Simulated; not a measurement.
**Property card for AlN**

AlN:
```xyz
2
Lattice="0.0000 2.2016 2.2016 2.2016 0.0000 2.2016 2.2016 2.2016 0.0000" Properties=species:S:1:pos:R:3 pbc="T T T"
N      3.3024     3.3024     3.3024
Al     0.0000     0.0000     0.0000
```

Space group F-43m (No. 216), zinc blende; conventional cell a = 4.403 Å, b = 4.403 Å, c = 4.403 Å, α = 90.00°, β = 90.00°, γ = 90.00°.

Method: DFT-PBE with PAW potentials. The cell and atoms are relaxed at this level. Other levels are named where they apply.

**Cell and energy**

Volume per atom: 10.67 Å³
Density: 3.19 g/cm³
Formation energy from the elements (no fitted shifts): -1.34 eV/atom

**Electronic structure**

- Band gap: 3.31 eV (indirect)
- Valence-band maximum: at Γ
- Conduction-band minimum: at X (3 equivalent valleys)
- Smallest direct gap on the standard path: 3.98 eV
- Electron effective mass: 0.33, 0.33, 0.53 mₑ (principal values)
- Hole effective mass, band 1 of 3 at the edge: 1.5 along [100], 4.4 along [111] (mₑ)
- Hole effective mass, band 2 of 3 at the edge: 1.5 along [100], 1.5 along [110], 4.4 along [111] (mₑ)
- Hole effective mass, band 3 of 3 at the edge: 0.31 along [100], 0.25 along [110], 0.24 along [111] (mₑ)
- HSE06 gap on the PBE cell: 4.53 eV

**Mechanics**

* **Bulk modulus (Birch–Murnaghan fit)**: 192 GPa
* **Pressure derivative B′**: 3.9
* **Elastic constants (relaxed ions, GPa)**: C11 = 281, C12 = 149, C44 = 178
* **Mechanical stability**: stable (all eigenvalues of C positive)
* **Hill bulk and shear moduli**: 193 and 120 GPa
* **Young's modulus**: 298 GPa
* **Poisson's ratio**: 0.24
* **Debye temperature from the elastic constants**: 919 K
* **Piezoelectric stress constants (proper, relaxed ions, C/m²)**: e14 = e25 = e36 = -0.48

**Dielectric response**

- Electronic dielectric constant ε∞ (DFPT): 4.62
- Static dielectric constant ε0 (ions relaxed, cell fixed): 8.66
- Born charges (a third of the trace): N -2.55, Al +2.55 e

**Phonons**

- Highest zone-centre frequency (without LO–TO term) = 19.03 THz
- Zone-centre stability = no imaginary mode at Γ
- Dynamical stability on the path = stable (no imaginary branch)
- Zero-point energy = 94.5 meV/atom
- Vibrational entropy at 300 K = 10.6 J/(K·mol of atoms)

**Charges**

- Bader charges = N -2.42, Al +2.42 e

Measured values beside these (the calculation is for a static lattice, so differences also hold thermal and zero-point effects unless the basis says static lattice):

```tsv
quantity	measured	PBE	basis and source
gap (eV)	5.34	3.31; HSE06 4.53	temperature not stated; as given in Daiki Deguchi, Kazunori Sato, Hiori Kino et al., Japanese Journal of Applied Physics (2016), arXiv:1512.06930
```

The PBE relaxation kept the symmetry of its start. Signs of piezoelectric constants follow the polarity of the cell as given. The references are the lowest solids computed at this level, not always the standard phases (solids in place of the gases).

Potentials: the later of the program's two PAW sets.
